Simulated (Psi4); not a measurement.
# NS (Mononitrogen monosulfide) at UPBE0/cc-pVTZ

What is the energy change on altering one bond length of NS (Mononitrogen monosulfide) at UPBE0/cc-pVTZ? 

Program for the calculation: Psi4 1.11.

4 further runs of the same task are left out: 4 that didn't finish.

**Experimental background.**

From NIST CCCBDB, for the gas: dipole moment 1.81 D.

The results are compared with them further down.

**1. The system as given**

The species is NS (2 atoms), meant as a doublet with charge 0. SMILES: `[N]=S`. The shape is that of a PBE0-D4/def2-TZVP optimisation.

Bond lengths: N1–S2 1.486 Å.

**2. Energy and gradient at UPBE0/cc-pVTZ**

File job.inp:

```
memory 2.2 GB

molecule molecule1 {
  0 2
  N      0.000000     0.000000    -0.011220
  S      0.000000     0.000000     1.474400
  symmetry c1
}

set globals {
  basis cc-pVTZ
  reference uks
  puream true
  e_convergence 1e-09
  d_convergence 1e-08
  scf_type pk
  dft_radial_points 99
  dft_spherical_points 590
  maxiter 100
}

E, wfn = gradient('pbe0', return_wfn=True)
print_variables()
```

Started as:

```sh
$ psi4 -i job.inp -o job.out -n 1
```

job.out:

```text
[...]
  Running in c1 symmetry.
[...]
  Nuclear repulsion =   39.894352253631489
[...]
  Multiplicity = 2
[...]
  Nalpha       = 12
  Nbeta        = 11
[...]
    Number of basis functions: 64
[...]
   @UKS iter   1:  -452.50154632862598   -1.23880e-01   1.00845e-02 DIIS/ADIIS
[...]
   @UKS iter  13:  -452.69598067219573   -1.27898e-11   9.07189e-09 DIIS
[...]
   @S^2 Observed:                7.579771006E-01
[...]
    Orbital Energies [Eh]
    ---------------------
    Alpha Occupied:
       1A    -89.123457     2A    -14.462793     3A     -8.081473
       4A     -6.017113     5A     -6.014713     6A     -6.014389
       7A     -0.976006     8A     -0.626370     9A     -0.431782
      10A     -0.407324    11A     -0.402946    12A     -0.229717
    Alpha Virtual:
      13A     -0.129002    14A      0.052340    15A      0.272854
      16A      0.273317    17A      0.290171    18A      0.316758
      19A      0.318075    20A      0.339944    21A      0.427992
      22A      0.430381    23A      0.437167    24A      0.510494
      25A      0.518593    26A      0.829233    27A      0.865869
[...]
  @UKS Final Energy:  -452.69598067219573
   => Energetics <=
    Nuclear Repulsion Energy =             39.8943522536314887
    One-Electron Energy =                -702.7083693606218731
    Two-Electron Energy =                 234.5238163313618998
    DFT Exchange-Correlation Energy =     -24.4057798965672603
    Empirical Dispersion Energy =           0.0000000000000000
    VV10 Nonlocal Energy =                  0.0000000000000000
    Total Energy =                       -452.6959806721957307
[...]
 Multipole Moments:
 ------------------------------------------------------------------------------------
     Multipole            Electronic (a.u.)      Nuclear  (a.u.)        Total (a.u.)
 ------------------------------------------------------------------------------------
 L = 1.  Multiply by 2.5417464519 to convert [e a0] to [Debye]
 Dipole X            :         -0.0000000            0.0000000           -0.0000000
 Dipole Y            :          0.0000000            0.0000000            0.0000000
 Dipole Z            :          0.6897202            0.0149414            0.7046616
 Magnitude           :                                                    0.7046616
[...]
  -Total Gradient:
     Atom            X                  Y                   Z
    ------   -----------------  -----------------  -----------------
       1        0.000000000000     0.000000000000     0.009885350545
       2       -0.000000000000     0.000000000000    -0.009883789398
[...]
```

Wall time 25 s (1 thread of Intel Xeon at 2.50GHz (Skylake/Cascade Lake), shared host); peak memory 0.63 GiB.

**3. The distorted shape at the same level**

File ns.xyz:

```xyz
2
NS
N      0.000000     0.000000    -1.794000
S      0.000000     0.000000     1.474400
```

File job.py:

```python
import psi4

psi4.set_memory('2200 MB')
psi4.set_num_threads(1)
psi4.core.set_output_file('ns.out', False)

with open('ns.xyz') as f:
    atoms = ''.join(f.readlines()[2:])
molecule = psi4.geometry('0 2\n' + atoms + 'symmetry c1')

psi4.set_options({
    'reference': 'uks',
    'puream': True,
    'e_convergence': 1e-09,
    'd_convergence': 1e-08,
    'scf_type': 'pk',
    'dft_radial_points': 99,
    'dft_spherical_points': 590,
    'maxiter': 100,
})

e, wfn = psi4.gradient('pbe0/cc-pVTZ', molecule=molecule, return_wfn=True)
psi4.oeprop(wfn, 'MAYER_INDICES', 'LOWDIN_CHARGES', 'MULLIKEN_CHARGES', title='PBE0')
print('gradient / Eh bohr^-1')
print(e.np.round(6))
print(f'energy = {wfn.energy():.10f} Eh')
```

Started as:

```sh
$ python job.py
```

ns.out, cut to the lines that bear on the results:

```text
[...]
  Running in c1 symmetry.
[...]
  Nuclear repulsion =   18.133596743066946
[...]
  Multiplicity = 2
[...]
  Nalpha       = 12
  Nbeta        = 11
[...]
    Number of basis functions: 64
[...]
   @UKS iter   1:  -452.08279612541037   -4.85749e-01   1.03717e-02 DIIS/ADIIS
[...]
   @UKS iter  18:  -452.52436281983057   -6.48015e-12   5.77954e-09 DIIS
[...]
   @S^2 Observed:                2.711010488E+00
[...]
  @UKS Final Energy:  -452.52436281983057
   => Energetics <=
    Nuclear Repulsion Energy =             18.1335967430669456
    One-Electron Energy =                -659.6076820123141715
    Two-Electron Energy =                 213.2566664646491859
    DFT Exchange-Correlation Energy =     -24.3069440152325811
    Empirical Dispersion Energy =           0.0000000000000000
    VV10 Nonlocal Energy =                  0.0000000000000000
    Total Energy =                       -452.5243628198306283
[...]
 Multipole Moments:
 ------------------------------------------------------------------------------------
     Multipole            Electronic (a.u.)      Nuclear  (a.u.)        Total (a.u.)
 ------------------------------------------------------------------------------------
 L = 1.  Multiply by 2.5417464519 to convert [e a0] to [Debye]
 Dipole X            :          0.0000000            0.0000000            0.0000000
 Dipole Y            :         -0.0000000            0.0000000           -0.0000000
 Dipole Z            :         -0.0663922            0.0328715           -0.0335207
 Magnitude           :                                                    0.0335207
[...]
  -Total Gradient:
     Atom            X                  Y                   Z
    ------   -----------------  -----------------  -----------------
       1       -0.000000000000    -0.000000000000    -0.003284109789
       2        0.000000000000     0.000000000000     0.003284343402
[...]
  Mulliken Charges: (a.u.)
   Center  Symbol    Alpha    Beta     Spin     Total
       1     N     4.98471  2.00894  2.97577  0.00634
       2     S     7.01529  8.99106 -1.97577 -0.00634
   Total alpha = 12.00000, Total beta = 11.00000, Total charge =  0.00000
  Lowdin Charges: (a.u.)
   Center  Symbol    Alpha    Beta     Spin     Total
       1     N     4.97869  2.01296  2.96573  0.00835
       2     S     7.02131  8.98704 -1.96573 -0.00835
  Total alpha = 12.00000, Total beta = 11.00000, Total charge =  0.00000
[...]
```

On the terminal:

```text
gradient / Eh bohr^-1
[[-0.       -0.       -0.003284]
 [ 0.        0.        0.003284]]
energy = -452.5243628198 Eh
```

It took 25 s on 1 thread of Intel Xeon at 2.50GHz (Skylake/Cascade Lake), shared host; peak memory 0.61 GiB.

**4. Outcome**

At UPBE0/cc-pVTZ:

```
                                                         quantity          value
                                        first shape: total energy  -452.69598 Eh
                                       first shape: dipole moment         1.79 D
                  first shape: HOMO energy (highest over α and β)       -6.25 eV
                   first shape: LUMO energy (lowest over α and β)       -3.51 eV
                                                first shape: ⟨S²⟩          0.758
                            first shape: largest force on an atom     0.508 eV/Å
                                    distorted shape: total energy  -452.52436 Eh
                                   distorted shape: dipole moment         0.09 D
              distorted shape: HOMO energy (highest over α and β)       -7.36 eV
               distorted shape: LUMO energy (lowest over α and β)       -4.29 eV
                                            distorted shape: ⟨S²⟩          2.711
                        distorted shape: largest force on an atom     0.169 eV/Å
energy change with the N1–S2 bond stretched from 1.486 to 3.268 Å       4.670 eV
```

What this shows: With the N1–S2 bond stretched from 1.486 to 3.268 Å the energy rises by 4.67 eV (108 kcal/mol). The largest force (first shape) is 0.51 eV/Å: the shape isn't a stationary point for this species at this level. The measured dipole moment is 1.81 D (NIST CCCBDB); the computed value is 0.02 D (1.0 %) too low. ⟨S²⟩ (distorted shape) is 2.71 where a pure doublet has 0.75: the reference is spin-contaminated.
